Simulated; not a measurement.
Zinc-blende GaAs, formation enthalpy

Reference value: -0.37 eV/atom (measured, 298 K, no zero-point or thermal correction, our sources range from -0.384 to -0.368; as tabulated in Zhang et al. (2018), doi:10.1038/s41524-018-0065-z).

Task: Put these levels in order of the formation enthalpy that they give for zinc-blende GaAs, smallest first: Hartree–Fock, LDA, r²SCAN.

Result: Hartree–Fock (-0.790 eV/atom), r²SCAN (-0.453 eV/atom), LDA (-0.322 eV/atom)

Differences against the reference: LDA +0.048 eV/atom, r²SCAN -0.083 eV/atom, Hartree–Fock -0.420 eV/atom.

The reference isn't brought to a static lattice, while the calculations are for one, so the differences are not the levels' errors alone.  Each level is taken at its own relaxed cell, for the elements (α-gallium and grey arsenic) too. Under Hartree–Fock, which lacks dispersion, the layers of arsenic drift far apart (42.6 Å³/atom, with a gap of 7.5 eV), so that its formation enthalpy is counted from nearly separate layers, not from the real semimetal. The program's density-functional and Hartree–Fock values are scalar-relativistic unless marked +SOC, with PAW data made under PBE.

Differences are worked out from the printed values.
